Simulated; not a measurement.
# AlH3+ (doublet): correlated methods under varied settings

Aim: run AlH3+ (doublet) at one geometry under a spread of methods and options, and see what each costs and gives.

The runs use an electronic-structure code, Gaussian basis; the settings change from run to run.

18 further runs of the same task are left out: 9 for a known fault of the program, 5 that didn't finish, 4 set aside as unsound or not needed.

## Step 1: What is computed

The geometry is a PBE0/def2-TZVP stationary point (not a proven minimum).

4 atoms, charge 1, spin multiplicity 2.

Atoms are counted from 1 here; the program's logs count them from 0.

Bond lengths: Al1–H2 1.560 Å, Al1–H3 1.560 Å. Angles: H2–Al1–H3 167.6°.

## Step 2: FCI/STO-3G

The input, in.yaml:

```yaml
crystal:
  periodic: [false, false, false]
  atoms:
    - {symbol: Al, position_ang: [0.000000, 0.057143, 0.000000]}
    - {symbol: H, position_ang: [0.000000, 0.226182, -1.551199]}
    - {symbol: H, position_ang: [0.000000, 0.226189, 1.551197]}
    - {symbol: H, position_ang: [0.000000, -1.982029, 0.000004]}
basis:
  gaussian: {orbitals: STO-3G}
total_charge: 1
magnetization: {spin_polarized: false, initial_magnetization: 1}
correlation: {method: fci, electrons: valence}
accuracy: high
output: {forces: true}
```

Started as:

```console
dft run in.yaml --threads 1 --pin off --events-out ev --progress --plain --max-ram 2393MiB
```

The program printed:

```text
Functional definition: HF
  name "HF"
  cite "Fock, Z. Phys. 61, 126 (1930) doi:10.1007/BF01340294"
  parent pbe
  exchange = exact_x
  correlation = 0
182 factors; integrals over basis functions are off by at most 2.5e-9 eV
mean field evaluation 1: about -6541.9252 eV, gradient 1.0e1 eV
mean field evaluation 2: about -6541.9182 eV, gradient 1.0e1 eV
mean field evaluation 4: about -6542.7631 eV, gradient 4.0e-1 eV
mean field evaluation 8: about -6542.7626 eV, gradient 8.2e-5 eV
mean field -6542.76263634 eV, -240.4420920418 hartree, gradient 5.1e-9 eV, S^2 0.750000; 0 other end points of the search recorded, 0 dependent functions left out
mean field evaluation 16: about -6542.6688 eV, gradient 2.5e0 eV
mean field evaluation 32: about -6538.7906 eV, gradient 4.2e0 eV
5 core orbitals not correlated: weight in the atoms' cores, before any rotation towards them, 0.999 or more for the frozen orbitals, at most 0.001 for the correlated occupied ones
reference -6542.76263634 eV, -240.4420920418 hartree; 3, 2 occupied and 4, 5 virtual orbitals, 182 factors
state -6544.04105574 eV, -240.4890730882 hartree
the calculation of the forces begins
Total energy: -6544.04105574 eV, -240.4890730882 hartree
Atom 0 at     0.000000     0.057143     0.000000 Å, force    -0.000000     0.234282    -0.000001 eV/Å
Atom 1 at     0.000000     0.226182    -1.551199 Å, force    -0.000000    -0.170421     1.092637 eV/Å
Atom 2 at     0.000000     0.226189     1.551197 Å, force     0.000000    -0.170426    -1.092637 eV/Å
Atom 3 at     0.000000    -1.982029     0.000004 Å, force     0.000000     0.106565    -0.000000 eV/Å
Dipole moment:    -0.000000    -0.099577     0.000000 e Å
```

Wall time 0.52 s (1 thread of Intel Xeon at 2.50GHz, shared host).

From the report: 196 determinants, symmetry A1.

## Step 3: CCSDT on UHF/def2-SVP

The input, in.yaml:

```yaml
crystal:
  periodic: [false, false, false]
  atoms:
    - {symbol: Al, position_ang: [0.000000, 0.057143, 0.000000]}
    - {symbol: H, position_ang: [0.000000, 0.226182, -1.551199]}
    - {symbol: H, position_ang: [0.000000, 0.226189, 1.551197]}
    - {symbol: H, position_ang: [0.000000, -1.982029, 0.000004]}
basis:
  gaussian: {orbitals: def2-SVP}
total_charge: 1
magnetization: {spin_polarized: true, initial_magnetization: 1}
correlation: {method: ccsdt, electrons: outside_noble_gas}
scf: {lower_state_search: light}
```

Same command.

The program printed, shortened:

```text
Functional definition: HF
  name "HF"
  cite "Fock, Z. Phys. 61, 126 (1930) doi:10.1007/BF01340294"
  parent pbe
[...]
535 factors; integrals over basis functions are off by at most 1.6e-7 eV
[...]
mean field -6617.84895528 eV, -243.2014633674 hartree, gradient 5.5e-6 eV, S^2 0.753045; 1 other end points of the search recorded, 0 dependent functions left out
determinant -6617.84895528 eV, -243.2014633674 hartree, with singles and doubles -6619.79020365 eV, -243.2728029292 hartree
determinant -6614.35812006 eV, -243.0731775393 hartree, with singles and doubles -6616.56413873 eV, -243.1542472301 hartree
5 core orbitals not correlated: weight in the atoms' cores, before any rotation towards them, 1.000 or more for the frozen orbitals, at most 0.000 for the correlated occupied ones
reference -6617.84895528 eV, -243.2014633674 hartree; 3, 2 occupied and 25, 26 virtual orbitals, 535 factors
second order -1.43311289 eV of doubles, -0.00000000 eV of singles
cycle   1  -1.75937555 eV  change   -3.3e-1 eV  update   4.8e-2
[...]
cycle  14  -1.94627189 eV  change    3.7e-7 eV  update   4.1e-7
Total energy: -6619.79522717 eV, -243.2729875403 hartree
```

Run time: 3.7 s. Hardware: 1 thread of Intel Xeon at 2.50GHz, shared host.

From the report: ⟨S²⟩ of the determinant 0.753 (pure doublet: 0.75); correlation -1.9463 eV; T1 0.017; largest double amplitude 0.05.

## Step 4: CASSCF(1,6)/6-31G

The input, in.yaml:

```yaml
crystal:
  periodic: [false, false, false]
  atoms:
    - {symbol: Al, position_ang: [0.000000, 0.057143, 0.000000]}
    - {symbol: H, position_ang: [0.000000, 0.226182, -1.551199]}
    - {symbol: H, position_ang: [0.000000, 0.226189, 1.551197]}
    - {symbol: H, position_ang: [0.000000, -1.982029, 0.000004]}
basis:
  gaussian: {orbitals: 6-31G}
total_charge: 1
magnetization: {spin_polarized: false, initial_magnetization: 1}
correlation: {active_space: {window: {electrons: 1, orbitals: 6}, states: [{multiplicity: 2, weights: [1, 1]}]}}
accuracy: high
```

The command is unchanged.

The program printed:

```text
Functional definition: HF
  name "HF"
  cite "Fock, Z. Phys. 61, 126 (1930) doi:10.1007/BF01340294"
  parent pbe
  exchange = exact_x
  correlation = 0
414 factors; integrals over basis functions are off by at most 3.0e-9 eV
mean field evaluation 1: about -6618.1203 eV, gradient 7.5e0 eV
mean field evaluation 2: about -6618.1224 eV, gradient 7.5e0 eV
mean field evaluation 4: about -6618.9449 eV, gradient 5.5e-1 eV
mean field evaluation 8: about -6618.9465 eV, gradient 1.4e-4 eV
mean field -6618.94646129 eV, -243.2417959695 hartree, gradient 3.0e-8 eV, S^2 0.750000; 0 other end points of the search recorded, 0 dependent functions left out
reference -6618.94646129 eV, -243.2417959695 hartree; 8, 7 occupied and 11, 12 virtual orbitals, 414 factors
state -6618.42767207 eV, -243.2227308172 hartree
state -6610.45903237 eV, -242.9298887094 hartree
Total energy: -6614.44335222 eV, -243.0763097633 hartree
```

Run time: 1.1 s. Hardware: 1 thread of Intel Xeon at 2.50GHz, shared host.

From the report: 6 determinants; active occupations (of the averaged states) 0.50, 0.50, 0.00, 0.00, 0.00, 0.00.

## Step 5: BCCD on ROHF/cc-pVDZ

Changes to in.yaml since step 4:

```diff
@@ -8,6 +8,5 @@
 basis:
-  gaussian: {orbitals: 6-31G}
+  gaussian: {orbitals: cc-pVDZ}
 total_charge: 1
 magnetization: {spin_polarized: false, initial_magnetization: 1}
-correlation: {active_space: {window: {electrons: 1, orbitals: 6}, states: [{multiplicity: 2, weights: [1, 1]}]}}
-accuracy: high
+correlation: {method: bccd, electrons: valence}
```

The command is unchanged.

The program printed, shortened:

```text
Functional definition: HF
  name "HF"
  cite "Fock, Z. Phys. 61, 126 (1930) doi:10.1007/BF01340294"
  parent pbe
[...]
308 factors; integrals over basis functions are off by at most 1.6e-3 eV
[...]
mean field -6619.99691395 eV, -243.2803993928 hartree, gradient 2.1e-6 eV, S^2 0.750000; 0 other end points of the search recorded, 0 dependent functions left out
5 core orbitals not correlated: weight in the atoms' cores, before any rotation towards them, 1.000 or more for the frozen orbitals, at most 0.000 for the correlated occupied ones
reference -6619.99691395 eV, -243.2803993928 hartree; 3, 2 occupied and 25, 26 virtual orbitals, 308 factors
second order -1.43633614 eV of doubles, -0.00922526 eV of singles
cycle   1  -1.79488613 eV  change   -3.5e-1 eV  update   4.9e-2
[...]
cycle  11  -1.95609859 eV  change   -1.8e-6 eV  update   2.1e-6
Total energy: -6621.95301254 eV, -243.3522846899 hartree
```

It took 1.5 s on 1 thread of Intel Xeon at 2.50GHz, shared host.

From the report: correlation -1.9561 eV; largest double amplitude 0.05.

## Step 6: CCSD on ROHF/6-31++G**

Changes to in.yaml since step 5:

```diff
@@ -8,5 +8,7 @@
 basis:
-  gaussian: {orbitals: cc-pVDZ}
+  gaussian: {orbitals: "6-31++G**"}
 total_charge: 1
 magnetization: {spin_polarized: false, initial_magnetization: 1}
-correlation: {method: bccd, electrons: valence}
+correlation: {method: ccsd, electrons: all}
+scf: {lower_state_search: light}
+output: {forces: true}
```

The command is unchanged.

The program printed, shortened:

```text
Functional definition: HF
  name "HF"
  cite "Fock, Z. Phys. 61, 126 (1930) doi:10.1007/BF01340294"
  parent pbe
[...]
350 factors; integrals over basis functions are off by at most 1.3e-3 eV
[...]
mean field -6619.59621362 eV, -243.2656739270 hartree, gradient 2.4e-6 eV, S^2 0.750000; 0 other end points of the search recorded, 0 dependent functions left out
reference -6619.59621362 eV, -243.2656739270 hartree; 8, 7 occupied and 33, 34 virtual orbitals, 350 factors
second order -1.64136124 eV of doubles, -0.00835791 eV of singles
cycle   1  -1.93936829 eV  change   -2.9e-1 eV  update   4.6e-2
[...]
cycle  11  -2.09099981 eV  change   -2.1e-7 eV  update   3.1e-6
[...]
Total energy: -6621.68721343 eV, -243.3425167528 hartree
Atom 0 at     0.000000     0.057143     0.000000 Å, force     0.000000     0.124039    -0.000000 eV/Å
Atom 1 at     0.000000     0.226182    -1.551199 Å, force     0.000000    -0.022586     0.146817 eV/Å
Atom 2 at     0.000000     0.226189     1.551197 Å, force    -0.000000    -0.022587    -0.146817 eV/Å
Atom 3 at     0.000000    -1.982029     0.000004 Å, force     0.000000    -0.078866     0.000000 eV/Å
Dipole moment:    -0.000000    -0.169144     0.000000 e Å
```

It took 6.5 s on 1 thread of Intel Xeon at 2.50GHz, shared host.

From the report: correlation -2.0910 eV; T1 0.012; largest double amplitude 0.04.

## Step 7: HF/def2-SVPD

The input, in.yaml:

```yaml
crystal:
  periodic: [false, false, false]
  atoms:
    - {symbol: Al, position_ang: [0.000000, 0.057143, 0.000000]}
    - {symbol: H, position_ang: [0.000000, 0.226182, -1.551199]}
    - {symbol: H, position_ang: [0.000000, 0.226189, 1.551197]}
    - {symbol: H, position_ang: [0.000000, -1.982029, 0.000004]}
basis:
  gaussian: {orbitals: def2-SVPD}
total_charge: 1
magnetization: {spin_polarized: true, initial_magnetization: 1}
hamiltonian: {xc: hf}
accuracy: high
output: {orbitals: {seedname: orbitals}}
```

The command is unchanged.

The program printed:

```text
Functional definition: HF
  name "HF"
  cite "Fock, Z. Phys. 61, 126 (1930) doi:10.1007/BF01340294"
  parent pbe
  exchange = exact_x
  correlation = 0
899 factors; integrals over basis functions are off by at most 3.9e-9 eV
mean field evaluation 1: about -6617.0468 eV, gradient 7.1e0 eV
mean field evaluation 2: about -6617.0480 eV, gradient 7.1e0 eV
mean field evaluation 4: about -6617.9405 eV, gradient 6.6e-1 eV
mean field evaluation 8: about -6617.9522 eV, gradient 3.2e-2 eV
mean field -6617.95219263 eV, -243.2052572701 hartree, gradient 3.5e-8 eV, S^2 0.753229; 0 other end points of the search recorded, 0 dependent functions left out
reference -6617.95219263 eV, -243.2052572701 hartree; 8, 7 occupied and 40, 41 virtual orbitals, 899 factors
Total energy: -6617.95219263 eV, -243.2052572701 hartree
```

It took 1.1 s on 1 thread of Intel Xeon at 2.50GHz, shared host.

From the report: ⟨S²⟩ of the determinant 0.753 (pure doublet: 0.75).

## Step 8: CASSCF(1,3)/def2-mTZVP

The input, in.yaml:

```yaml
crystal:
  periodic: [false, false, false]
  atoms:
    - {symbol: Al, position_ang: [0.000000, 0.057143, 0.000000]}
    - {symbol: H, position_ang: [0.000000, 0.226182, -1.551199]}
    - {symbol: H, position_ang: [0.000000, 0.226189, 1.551197]}
    - {symbol: H, position_ang: [0.000000, -1.982029, 0.000004]}
basis:
  gaussian: {orbitals: def2-mTZVP}
total_charge: 1
magnetization: {spin_polarized: false, initial_magnetization: 1}
hamiltonian: {pseudopotentials: {relativity: scalar}}
correlation: {active_space: {window: {electrons: 1, orbitals: 3}}}
```

Same command.

The program printed:

```text
Functional definition: HF
  name "HF"
  cite "Fock, Z. Phys. 61, 126 (1930) doi:10.1007/BF01340294"
  parent pbe
  exchange = exact_x
  correlation = 0
302 factors; integrals over basis functions are off by at most 6.5e-4 eV
mean field evaluation 1: about -6629.6961 eV, gradient 8.6e0 eV
mean field evaluation 2: about -6629.6963 eV, gradient 8.6e0 eV
mean field evaluation 4: about -6630.6865 eV, gradient 6.9e-1 eV
mean field evaluation 8: about -6630.6892 eV, gradient 3.5e-4 eV
mean field -6630.68923815 eV, -243.6733350594 hartree, gradient 1.4e-6 eV, S^2 0.750000; 0 other end points of the search recorded, 0 dependent functions left out
reference -6630.68923815 eV, -243.6733350594 hartree; 8, 7 occupied and 23, 24 virtual orbitals, 302 factors
state -6630.68923815 eV, -243.6733350594 hartree
Total energy: -6630.68923815 eV, -243.6733350594 hartree
Relativity: scalar
```

Wall time 0.69 s (1 thread of Intel Xeon at 2.50GHz, shared host).

From the report: 3 determinants; active occupations 1.00, 0.00, 0.00. With so small a space the active step adds no correlation: the energy is the mean field's.

## Step 9: NEVPT4(SD)(1,5)/6-31++G**

Changes to in.yaml since step 8:

```diff
@@ -8,6 +8,5 @@
 basis:
-  gaussian: {orbitals: def2-mTZVP}
+  gaussian: {orbitals: "6-31++G**", point_charges: [{charge: 1.00, position_ang: [2.596, -0.151, -0.344]}]}
 total_charge: 1
 magnetization: {spin_polarized: false, initial_magnetization: 1}
-hamiltonian: {pseudopotentials: {relativity: scalar}}
-correlation: {active_space: {window: {electrons: 1, orbitals: 3}}}
+correlation: {method: fic_nevpt4_sd, electrons: outside_noble_gas, active_space: {window: {electrons: 1, orbitals: 5}}}
```

Launched as before.

The program printed:

```text
Functional definition: HF
  name "HF"
  cite "Fock, Z. Phys. 61, 126 (1930) doi:10.1007/BF01340294"
  parent pbe
  exchange = exact_x
  correlation = 0
350 factors; integrals over basis functions are off by at most 1.3e-3 eV
mean field evaluation 1: about -6613.2251 eV, gradient 8.4e0 eV
mean field evaluation 2: about -6613.2278 eV, gradient 8.4e0 eV
mean field evaluation 4: about -6614.1943 eV, gradient 7.3e-1 eV
mean field evaluation 8: about -6614.1974 eV, gradient 1.5e-4 eV
mean field -6614.19738458 eV, -243.0672706191 hartree, gradient 1.1e-6 eV, S^2 0.750000; 0 other end points of the search recorded, 0 dependent functions left out
reference -6614.19738458 eV, -243.0672706191 hartree; 8, 7 occupied and 33, 34 virtual orbitals, 350 factors
state -6614.19738458 eV, -243.0672706191 hartree
state -6614.19738458 eV, -243.0672706191 hartree; corrected -6616.04626716 eV, -243.1352158010 hartree
WARN: 4 active orbitals are nearly empty or full. The corrections depend on them more than the energy does, and are more stable in an active space without them
Total energy: -6616.04626716 eV, -243.1352158010 hartree
```

It took 2.8 s on 1 thread of Intel Xeon at 2.50GHz, shared host.

From the report: 5 determinants; active occupations 1.00, 0.00, 0.00, 0.00, 0.00. The report marks this result as in doubt.

## Step 10: BCCD(T) on UHF/6-31++G**

The input, in.yaml:

```yaml
crystal:
  periodic: [false, false, false]
  atoms:
    - {symbol: Al, position_ang: [0.000000, 0.057143, 0.000000]}
    - {symbol: H, position_ang: [0.000000, 0.226182, -1.551199]}
    - {symbol: H, position_ang: [0.000000, 0.226189, 1.551197]}
    - {symbol: H, position_ang: [0.000000, -1.982029, 0.000004]}
basis:
  gaussian: {orbitals: "6-31++G**"}
total_charge: 1
magnetization: {spin_polarized: true, initial_magnetization: 1}
correlation: {method: bccd_t, electrons: outside_noble_gas}
output: {forces: true}
```

The command is unchanged.

The program printed, shortened:

```text
Functional definition: HF
  name "HF"
  cite "Fock, Z. Phys. 61, 126 (1930) doi:10.1007/BF01340294"
  parent pbe
[...]
350 factors; integrals over basis functions are off by at most 1.3e-3 eV
[...]
mean field -6619.61162626 eV, -243.2662403310 hartree, gradient 1.0e-6 eV, S^2 0.752829; 0 other end points of the search recorded, 0 dependent functions left out
5 core orbitals not correlated: weight in the atoms' cores, before any rotation towards them, 1.000 or more for the frozen orbitals, at most 0.000 for the correlated occupied ones
reference -6619.61162626 eV, -243.2662403310 hartree; 3, 2 occupied and 33, 34 virtual orbitals, 350 factors
second order -1.37342666 eV of doubles, -0.00000000 eV of singles
cycle   1  -1.66721744 eV  change   -2.9e-1 eV  update   4.4e-2
[...]
cycle  12  -1.80695078 eV  change    1.3e-8 eV  update   1.1e-6
perturbative correction -0.02100248 eV, -0.0007718269 hartree
[...]
Total energy: -6621.43957952 eV, -243.3334163744 hartree
Atom 0 at     0.000000     0.057143     0.000000 Å, force     0.000000     0.114253    -0.000000 eV/Å
Atom 1 at     0.000000     0.226182    -1.551199 Å, force    -0.000000    -0.020108     0.121135 eV/Å
Atom 2 at     0.000000     0.226189     1.551197 Å, force    -0.000000    -0.020108    -0.121135 eV/Å
Atom 3 at     0.000000    -1.982029     0.000004 Å, force     0.000000    -0.074036     0.000000 eV/Å
Dipole moment:    -0.000000    -0.168244     0.000000 e Å
```

It took 4.1 s on 1 thread of Intel Xeon at 2.50GHz, shared host.

From the report: ⟨S²⟩ of the determinant 0.753 (pure doublet: 0.75); correlation -1.8280 eV; largest double amplitude 0.05.

## Step 11: The runs in one table

 † marks a result that the program doubts.

```tsv
level	correlated	functions	energy (eV)	time
FCI/STO-3G	valence	12	-6544.0411	0.52 s
CCSDT on UHF/def2-SVP	outside noble gas	33	-6619.7952	3.7 s
CASSCF(1,6)/6-31G (mean of several states)		19	-6614.4434	1.1 s
BCCD on ROHF/cc-pVDZ	valence	33	-6621.9530	1.5 s
CCSD on ROHF/6-31++G**	all	41	-6621.6872	6.5 s
HF/def2-SVPD		48	-6617.9522	1.1 s
CASSCF(1,3)/def2-mTZVP (relativity set)		31	-6630.6892	0.69 s
NEVPT4(SD)(1,5)/6-31++G** (beside a point charge) †	outside noble gas	41	-6616.0463	2.8 s
BCCD(T) on UHF/6-31++G**	outside noble gas	41	-6621.4396	4.1 s
```

## Step 12: Outcome

| quantity | value |
| --- | --- |
| runs | 9 |
| quickest | FCI/STO-3G, 0.52 s |
| slowest | CCSD on ROHF/6-31++G**, 6.5 s |

What this shows: Total energies in different bases, with other cores or another treatment of relativity can't be set against each other. CCSD on ROHF/6-31++G** took 13 times as long as FCI/STO-3G; the jobs differ in more than the method.
